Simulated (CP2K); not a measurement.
# SF4 (SMILES FS(F)(F)F) at wB97X/6-311+G(d,p)

What is the energy change on altering one bond length of SF4 at wB97X/6-311+G**? 

The results are computed with CP2K 2026.2.

1 further run of the same task is left out (set aside as unsound or not needed).

**Experimental background.**

NIST CCCBDB quotes, for the gas: dipole moment 0.63 D.

The results are compared with them further down.

## Step 1: The molecule

SF4 has 5 atoms, charge 0, and is taken as a singlet. As SMILES, `FS(F)(F)F`. Geometry: relaxed at PBE0-D4/def2-TZVP.

Bond lengths: F1–S2 1.553 Å, S2–F3 1.649 Å, S2–F4 1.649 Å, S2–F5 1.553 Å. Angles: F1–S2–F3 87.6°, F1–S2–F4 87.6°, F1–S2–F5 101.3°, F3–S2–F4 172.5°, F3–S2–F5 87.6°, F4–S2–F5 87.6°.

## Step 2: The energy at wB97X/6-311+G(d,p)

molecule.xyz

```xyz
5

F     -0.561200    -0.228000     1.172800
S      0.064000    -0.357400    -0.243000
F      1.536700    -0.462000     0.491400
F     -1.440100    -0.077300    -0.858200
F      0.400600     1.124600    -0.563100
```

mol.inp

```
&GLOBAL
  PROJECT_NAME mol
  RUN_TYPE ENERGY
  PRINT_LEVEL MEDIUM
&END GLOBAL

&FORCE_EVAL
  METHOD QS
  &DFT
    BASIS_SET_FILE_NAME ./6_311pgss.basis
    POTENTIAL_FILE_NAME POTENTIAL
    CHARGE 0
    MULTIPLICITY 1
    &QS
      METHOD GAPW
      EPS_DEFAULT 1.0E-10
    &END QS
    &MGRID
      CUTOFF 280
      REL_CUTOFF 50
      NGRIDS 4
    &END MGRID
    &POISSON
      PERIODIC NONE
      POISSON_SOLVER MULTIPOLE
    &END POISSON
    &SCF
      SCF_GUESS ATOMIC
      EPS_SCF 1.0E-07
      MAX_SCF 100
      ADDED_MOS 5
      &DIAGONALIZATION
        ALGORITHM STANDARD
      &END DIAGONALIZATION
      &MIXING
        METHOD DIRECT_P_MIXING
        ALPHA 0.4
      &END MIXING
    &END SCF
    &XC
      &XC_FUNCTIONAL
        &HYB_GGA_XC_WB97X
        &END HYB_GGA_XC_WB97X
      &END XC_FUNCTIONAL
      &HF
        FRACTION 1.0
        &SCREENING
          EPS_SCHWARZ 1.0E-10
          SCREEN_ON_INITIAL_P F
        &END SCREENING
        &INTERACTION_POTENTIAL
          POTENTIAL_TYPE MIX_CL
          SCALE_COULOMB 0.157706
          SCALE_LONGRANGE 0.842294
          OMEGA 0.3
        &END INTERACTION_POTENTIAL
        &MEMORY
          MAX_MEMORY 1050
        &END MEMORY
      &END HF
    &END XC
    &PRINT
      &MOMENTS
        PERIODIC F
        REFERENCE COM
        MAX_MOMENT 1
      &END MOMENTS
      &MO ON
        ENERGIES T
        OCCUPATION_NUMBERS T
        NDIGITS 6
        &EACH
          QS_SCF 0
        &END EACH
        ADD_LAST NUMERIC
      &END MO
      &LOWDIN ON
      &END LOWDIN
      &HIRSHFELD OFF
      &END HIRSHFELD
      &MO_MOLDEN ON
        NDIGITS 8
      &END MO_MOLDEN
    &END PRINT
  &END DFT
  &SUBSYS
    &CELL
      ABC [angstrom] 11.6 10.2 10.6
      PERIODIC NONE
    &END CELL
    &TOPOLOGY
      COORD_FILE_NAME molecule.xyz
      COORD_FILE_FORMAT XYZ
      &CENTER_COORDINATES
      &END CENTER_COORDINATES
    &END TOPOLOGY
    &KIND F
      BASIS_SET 6-311pGss
      POTENTIAL ALL
      LEBEDEV_GRID 194
      RADIAL_GRID 100
    &END KIND
    &KIND S
      BASIS_SET 6-311pGss
      POTENTIAL ALL
      LEBEDEV_GRID 194
      RADIAL_GRID 100
    &END KIND
  &END SUBSYS
&END FORCE_EVAL
```

Launch:

```bash
$ OMP_NUM_THREADS=1 cp2k.psmp -i mol.inp -o mol.out
```

Log:

```text
CP2K| version string:                                       CP2K version 2026.2
 CP2K| Input file name                                                   mol.inp

 GLOBAL| Basis set file name                                   ./6_311pgss.basis
 GLOBAL| Potential file name                                           POTENTIAL
 GLOBAL| Coordinate file name                                       molecule.xyz
 GLOBAL| Method name                                                        CP2K
 GLOBAL| Project name                                                        mol
 GLOBAL| Run type                                                         ENERGY
 GLOBAL| FFT library                                                       FFTW3
 GLOBAL| Diagonalization library                                       ScaLAPACK
 GLOBAL| Global print level                                               MEDIUM
 GLOBAL| Total number of message passing processes                             1
 GLOBAL| Number of threads for this process                                    1
 GLOBAL| CPU model name                                                  UNKNOWN

 CELL| Volume [angstrom^3]:                                          1254.192000
 CELL| Vector a [angstrom]:      11.600     0.000     0.000   |a| =    11.600000
 CELL| Vector b [angstrom]:       0.000    10.200     0.000   |b| =    10.200000
 CELL| Vector c [angstrom]:       0.000     0.000    10.600   |c| =    10.600000
 CELL| Angle (b,c), alpha [degree]:                                    90.000000
 CELL| Angle (a,c), beta  [degree]:                                    90.000000
 CELL| Angle (a,b), gamma [degree]:                                    90.000000
 CELL| Numerically orthorhombic:                                             YES
 CELL| Periodicity                                                          NONE

 GENERATE|  Preliminary Number of Bonds generated:                             0
 GENERATE|  Achieved consistency in connectivity generation.

 PW_GRID| Information for grid number                                          1
 PW_GRID| Cutoff [a.u.]                                                     23.7
 PW_GRID| spherical cutoff:                                                   NO
 PW_GRID|   Bounds   1              0      49                Points:          50
 PW_GRID|   Bounds   2              0      49                Points:          50
 PW_GRID|   Bounds   3              0      49                Points:          50
 PW_GRID| Volume element (a.u.^3)  0.6771E-01     Volume (a.u.^3)      8463.7072
 PW_GRID| Grid span                                                    HALFSPACE

 DFT| Spin restricted Kohn-Sham (RKS) calculation                            RKS
 DFT| Multiplicity                                                             1
 DFT| Number of spin states                                                    1
 DFT| Charge                                                                   0
 DFT| Self-interaction correction (SIC)                                       NO
 DFT| Cutoffs: density                                              1.000000E-10
 DFT|          gradient                                             1.000000E-10
 DFT|          tau                                                  1.000000E-10
 DFT|          cutoff_smoothing_range                               0.000000E+00
 DFT| XC density smoothing                                                  NONE
 DFT| XC derivatives                                                          PW

 FUNCTIONAL| HYB_GGA_XC_WB97X:
 FUNCTIONAL| {scale=1.000, spin-unpolarized}

[... 185 lines left out ...]
  Step     Update method      Time    Convergence         Total energy    Change
[... 1 line left out ...]
  Decoupling Energy:                                               0.0000278740
[... 2 lines left out ...]
  Decoupling Energy:                                               0.0000892973
[... 1 line left out ...]
  Decoupling Energy:                                               0.0000827778
[... 1 line left out ...]
  Decoupling Energy:                                               0.0000673888
[... 1 line left out ...]
  Decoupling Energy:                                               0.0000568376
[... 1 line left out ...]
  Decoupling Energy:                                               0.0000426545
[... 1 line left out ...]
  Decoupling Energy:                                               0.0000415160
[... 1 line left out ...]
  Decoupling Energy:                                               0.0000425190
[... 1 line left out ...]
  Decoupling Energy:                                               0.0000427936
[... 1 line left out ...]
  Decoupling Energy:                                               0.0000426452
[... 1 line left out ...]
  Decoupling Energy:                                               0.0000426220
[... 1 line left out ...]
  Decoupling Energy:                                               0.0000426018
[... 1 line left out ...]
  Decoupling Energy:                                               0.0000426004
[... 1 line left out ...]
  Decoupling Energy:                                               0.0000425988
[... 1 line left out ...]
  Decoupling Energy:                                               0.0000425983
[... 1 line left out ...]
  Decoupling Energy:                                               0.0000425984
[... 1 line left out ...]
  Decoupling Energy:                                               0.0000425983
[... 2 lines left out ...]
  *** SCF run converged in    17 steps ***

  Electronic density on regular grids:        -35.1606627515       16.8393372485
  Core density on regular grids:               52.0000000000        0.0000000000
  Hard and soft densities (Lebedev):          -69.4441770259      -52.6048419652
  Total Rho_soft + Rho1_hard - Rho1_soft      -51.9999978122
  Total charge density (r-space):               0.0000021878
  Total Rho_soft + Rho0_soft (g-space):         0.0000018342

  Overlap energy of the core charge distribution:               0.00000006004242
  Self energy of the core charge distribution:               -590.19705086803276
  Core Hamiltonian energy:                                   -246.55935016586412
  Hartree energy:                                              83.67103019401770
  Exchange-correlation energy:                                -13.79026438043870
  Hartree-Fock Exchange energy:                               -17.37440175918337

  GAPW| Exc from hard and soft atomic rho1:                   -36.38434687562969
  GAPW| local Eh = 1 center integrals:                         23.12681936138144

  Total energy:                                              -797.50756443370699

 MO| EIGENVALUES AND OCCUPATION NUMBERS
 MO|
 MO|  Index      Eigenvalue [a.u.]        Eigenvalue [eV]             Occupation
 MO|      1             -89.154802           -2426.025534               2.000000
 MO|      2             -24.839227            -675.909750               2.000000
 MO|      3             -24.839203            -675.909080               2.000000
[... 27 lines of this table left out ...]
 MO|     31               0.107484               2.924799               0.000000
 MO| Sum:                                                              52.000000
 MO| E(Fermi):           -0.464870 a.u.        -12.649756 eV
 MO| Band gap:            0.460687 a.u.         12.535930 eV

 !-----------------------------------------------------------------------------!
                     Mulliken Population Analysis

 #  Atom  Element  Kind  Atomic population                           Net charge
       1     F        1          9.179971                             -0.179971
       2     S        2         15.191930                              0.808070
       3     F        1          9.224007                             -0.224007
       4     F        1          9.224062                             -0.224062
       5     F        1          9.180030                             -0.180030
 # Total charge                             52.000000                 -0.000000

 !-----------------------------------------------------------------------------!

 LOWDIN POPULATION ANALYSIS

 #  Atom  Element  Kind  Atomic population                           Net charge
       1     F        1          9.317842                             -0.317842
       2     S        2         14.445799                              1.554201
       3     F        1          9.459200                             -0.459200
       4     F        1          9.459135                             -0.459135
       5     F        1          9.318022                             -0.318022
 # Total charge                             52.000000                 -0.000000

 ELECTRIC/MAGNETIC MOMENTS
  Reference Point [Bohr]             10.88376233      8.92983492      9.66273384
  Charges
    Electronic=    -52.00000000    Core=    52.00000000    Total=    -0.00000000
  Dipoles are based on the traditional operator.
  Dipole moment [Debye]
    X=  0.1349403E+00 Y= -0.7683946E+00 Z= -0.5223581E+00  Total=      0.9388808

 ENERGY| Total FORCE_EVAL ( QS ) energy [hartree]           -797.507564433706989

 MEMORY| Estimated peak process memory [MiB]                                 787

 -------------------------------------------------------------------------------
 ----                             MULTIGRID INFO                            ----
 -------------------------------------------------------------------------------
 count for grid        1:         106838          cutoff [a.u.]          140.00
 count for grid        2:           4337          cutoff [a.u.]           46.67
 count for grid        3:           4402          cutoff [a.u.]           15.56
 count for grid        4:           2613          cutoff [a.u.]            5.19
 total gridlevel count  :         118190

 -------------------------------------------------------------------------------
 -                                                                             -
 -                                T I M I N G                                  -
 -                                                                             -
 -------------------------------------------------------------------------------
 SUBROUTINE                       CALLS  ASD         SELF TIME        TOTAL TIME
                                MAXIMUM       AVERAGE  MAXIMUM  AVERAGE  MAXIMUM
 CP2K                                 1  1.0    0.018    0.018   42.575   42.575
 qs_energies                          1  2.0    0.000    0.000   42.231   42.231
 scf_env_do_scf                       1  3.0    0.000    0.000   42.045   42.045
 scf_env_do_scf_inner_loop           17  4.0    0.001    0.001   42.045   42.045
 qs_ks_update_qs_env                 17  5.0    0.000    0.000   40.264   40.264
 rebuild_ks_matrix                   17  6.0    0.000    0.000   40.263   40.263
 qs_ks_build_kohn_sham_matrix        17  7.0    0.002    0.002   40.263   40.263
 hfx_ks_matrix                       17  8.0    0.000    0.000   20.732   20.732
 integrate_four_center               17  9.0    0.004    0.004   20.730   20.730
 integrate_four_center_main          17 10.0    0.002    0.002   19.625   19.625
 integrate_four_center_bin           17 11.0   19.623   19.623   19.623   19.623
 qs_vxc_create                       17  8.0    0.000    0.000   11.040   11.040
 xc_vxc_pw_create                    17  9.0    0.110    0.110   11.040   11.040
 xc_rho_set_and_dset_create          17 10.0    0.077    0.077    7.956    7.956
 fft_wrap_pw1pw2                    311 10.3    0.005    0.005    7.716    7.716
 -------------------------------------------------------------------------------

 -------------------------------------------------------------------------------
```

Wall time 43 s (1 thread of Arm Neoverse V1, shared host); peak memory 0.77 GiB.

(Continued in part 2 of 2.)
